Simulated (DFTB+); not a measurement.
DFTB+ input (SCC-DFTB): The folder sk holds the Slater-Koster set scc that CP2K ships.

```
Geometry = xyzFormat {
4

C      0.08837911     0.08579245     0.08813120
H     -0.59583251    -0.58847006     0.64981294
H      0.64811021    -0.59179503    -0.59439216
H     -0.58255235     0.66551036    -0.58420799
}
Driver = GeometryOptimization {
  Optimizer = Rational {}
  MaxSteps = 500
  OutputPrefix = "geo_end"
  Convergence { GradElem = 1e-5 }
}
Hamiltonian = DFTB {
  SCC = Yes
  SCCTolerance = 1e-8
  MaxSCCIterations = 300
  Charge = -1
  SlaterKosterFiles = Type2FileNames {
    Prefix = "sk/"
    Separator = ""
    Suffix = ".spl"
    LowerCaseTypeName = Yes
  }
  MaxAngularMomentum {
    C = "p"
    H = "s"
  }
  Filling = Fermi { Temperature [K] = 0 }
}
ParserOptions { ParserVersion = 14 }
```

Output:

```
|===============================================================================
|
|  DFTB+ development version
|
|  Copyright (C) 2006 - 2025  DFTB+ developers group
|
|===============================================================================
|
|  When publishing results obtained with DFTB+, please cite the following
|  reference:
|
|    Recent Developments in DFTB+, a Software Package for Efficient Atomistic
|    Quantum Mechanical Simulations, J. Phys. Chem. A 129, 5373−5390 (2025).
|    [https://doi.org/10.1021/acs.jpca.5c01146]
|
|  You should also cite additional publications crediting the parametrization
|  data you use. Please consult the documentation of the SK-files for the
|  references.
|
|===============================================================================

Reading input file 'dftb_in.hsd'
Parser version: 14

--------------------------------------------------------------------------------
Reading SK-files:
./sk/cc.spl
./sk/ch.spl
./sk/hh.spl
Done.

Processed input in HSD format written to 'dftb_pin.hsd'

Starting initialization...
--------------------------------------------------------------------------------
WARNING!
-> Dipole printed for a charged system : origin dependent quantity
Mode:                        Geometry optimisation relaxation
Self consistent charges:     Yes
SCC-tolerance:                 0.100000E-07
Max. scc iterations:                    300
Shell resolved Hubbard:      No
Spin polarisation:           No
Nr. of up electrons:             4.000000
Nr. of down electrons:           4.000000
Periodic boundaries:         No
Electronic solver:           Relatively robust
Mixer:                       Broyden mixer
Mixing parameter:                  0.200000
Nr. of chrg. vec. in memory:            300
Max. SCC-cycles:                        300
Max. nr. of geometry steps:             500
Electronic temperature:              0.100000E-07 H      0.272114E-06 eV
Initial charges:             Set automatically (system chrg:  -0.100E+01)
Included shells:             C:  s, p
                             H:  s
Extra options:
                             Mulliken analysis
Force type                   original

[...]

>> Charges saved for restart in charges.bin

total energy  -2.7455743E+00 H       energy change -6.7959194E-10 H
gradient norm  2.3244757E-05 H/a0    max. gradient  1.1550885E-05 H/a0
step length    2.7043028E-05 a0      max. step      1.3517185E-05 a0

--------------------------------------------------------------------------------

***  Geometry step: 11

 iSCC Total electronic   Diff electronic      SCC error
    1   -0.27380482E+01    0.00000000E+00    0.34063350E-05
    2   -0.27380482E+01    0.10743412E-05    0.24199912E-05
    3   -0.27380482E+01   -0.61284311E-13    0.69921846E-11

Total Energy:                       -2.7455743016 H          -74.7109 eV
Extrapolated to 0K:                 -2.7455743016 H          -74.7109 eV
Total Mermin free energy:           -2.7455743016 H          -74.7109 eV
Force related energy:               -2.7455743016 H          -74.7109 eV

>> Charges saved for restart in charges.bin

total energy  -2.7455743E+00 H       energy change -5.0300519E-10 H
gradient norm  2.0046672E-05 H/a0    max. gradient  9.9068790E-06 H/a0
step length    2.3244757E-05 a0      max. step      1.1550885E-05 a0

Geometry converged

 Fermi distribution function

Geometry optimization step: 11

********************************************************************************
 iSCC Total electronic   Diff electronic      SCC error
    3   -0.27380482E+01   -0.61284311E-13    0.69921846E-11
********************************************************************************

 Total charge:    -1.00000000

 Atomic gross charges (e)
 Atom           Charge
    1      -0.84872309
    2      -0.05042564
    3      -0.05042563
    4      -0.05042565

Nr. of electrons (up):      8.00000000
Atom populations (up)
 Atom       Population
    1       4.84872309
    2       1.05042564
    3       1.05042563
    4       1.05042565

l-shell populations (up)
 Atom Sh.   l       Population
    1   1   0       1.45522361
    1   2   1       3.39349947
    2   1   0       1.05042564
    3   1   0       1.05042563
    4   1   0       1.05042565

Orbital populations (up)
 Atom Sh.   l   m       Population  Label
    1   1   0   0       1.45522361  s
    1   2   1  -1       1.12218872  p_y
    1   2   1   0       1.13496805  p_z
    1   2   1   1       1.13634270  p_x
    2   1   0   0       1.05042564  s
    3   1   0   0       1.05042563  s
    4   1   0   0       1.05042565  s

Fermi level:                         0.3963843431 H           10.7862 eV
Band energy:                         0.1241440195 H            3.3781 eV
TS:                                  0.0000000000 H            0.0000 eV
Band free energy (E-TS):             0.1241440195 H            3.3781 eV
Extrapolated E(0K):                  0.1241440195 H            3.3781 eV
Input / Output electrons (q):      8.0000000000      8.0000000000

Energy H0:                          -2.9367669866 H          -79.9135 eV
Energy SCC:                          0.1987187380 H            5.4074 eV
Total Electronic energy:            -2.7380482486 H          -74.5061 eV
Repulsive energy:                   -0.0075260530 H           -0.2048 eV
Total energy:                       -2.7455743016 H          -74.7109 eV
Extrapolated to 0:                  -2.7455743016 H          -74.7109 eV
Total Mermin free energy:           -2.7455743016 H          -74.7109 eV
Force related energy:               -2.7455743016 H          -74.7109 eV

Non-constrained calculation

SCC converged

Full geometry written in geo_end.{xyz|gen}

Warning: dipole moment is not defined absolutely!
Dipole moment:   -0.13498424   -0.13106044   -0.13460852 au
Dipole moment:   -0.34309576   -0.33312243   -0.34214076 Debye

Geometry converged
```

The dipole moment of an ion depends on the origin.
